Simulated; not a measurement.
bcc Li, treated with PBE (PAW).

Numerical settings: plane-wave cutoff 500 eV, 4×4×4 k mesh, Fermi–Dirac smearing 0.1 eV, cell of 54 sites, scalar-relativistic PAW data made under PBE.

### Question
Estimate the vacancy formation energy and vacancy formation energy before relaxation that the calculation returns.

### Answer

- vacancy formation energy: 0.52 eV
- vacancy formation energy before relaxation: 0.62 eV

Measured, for comparison: vacancy formation energy 0.4 eV (no zero-point or thermal correction, monovacancy; as tabulated in Riffe and Christensen (2024), arXiv:2406.09527). Computed (rounded) less measured: vacancy formation energy +0.12 eV.

Note: energies are extrapolated to zero smearing, and mesh and cell size move such values by some hundredths of an eV or more.

Computing time: about 20 core-minutes (a rough figure).
